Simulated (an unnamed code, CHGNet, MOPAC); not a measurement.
## LA phonon frequency at L of zinc-blende CuI: levels of theory against measurement

Reference value: 103 cm⁻¹ (measured, 9 K, not corrected to a static lattice; as tabulated in arXiv:2305.18931).

Problem. What do PM7 semi-empirical Hartree-Fock (MOPAC), CHGNet-r²SCAN, LDA, PBE, r²SCAN give, and how far is each from the reference?

Solution. 
```tsv
level (code)	value (cm⁻¹)	cell (Å³/atom)	difference (%)
PM7 semi-empirical Hartree-Fock (MOPAC) (MOPAC)	109	30.85	+5.8
CHGNet-r²SCAN (CHGNet)	90	27.21	-12.6
LDA (unnamed code)	121	25.18	+17.5
PBE (unnamed code)	104	28.08	+1.0
r²SCAN (unnamed code)	107	27.31	+3.9
```

Nearest, and too close to rank with a margin of 3.0 % (twice that across the reference) picked here for doubts on the reference and the settings, and for temperature and zero-point motion: PBE (+1.0 %), r²SCAN (+3.9 %). LDA (+17.5 %) misses by most. Within 5 %: PBE, r²SCAN.

The measured value isn't corrected to a static lattice, so vibrations enter the comparison.  PM7 semi-empirical Hartree-Fock (MOPAC): the method was fitted mainly to molecules. PM7 semi-empirical Hartree-Fock (MOPAC): the run uses a supercell at the zone centre in place of a k mesh. Each level is taken at its own relaxed cell. Cutoffs and k meshes differ between the levels. The unnamed code's density-functional and Hartree–Fock values are scalar-relativistic unless marked +SOC, with PAW data made under PBE.

Machine-learned potentials (CHGNet-r²SCAN) are trained on DFT data, which may include these solids.

Differences are worked out from the printed values.

The unnamed code is an electronic-structure program.
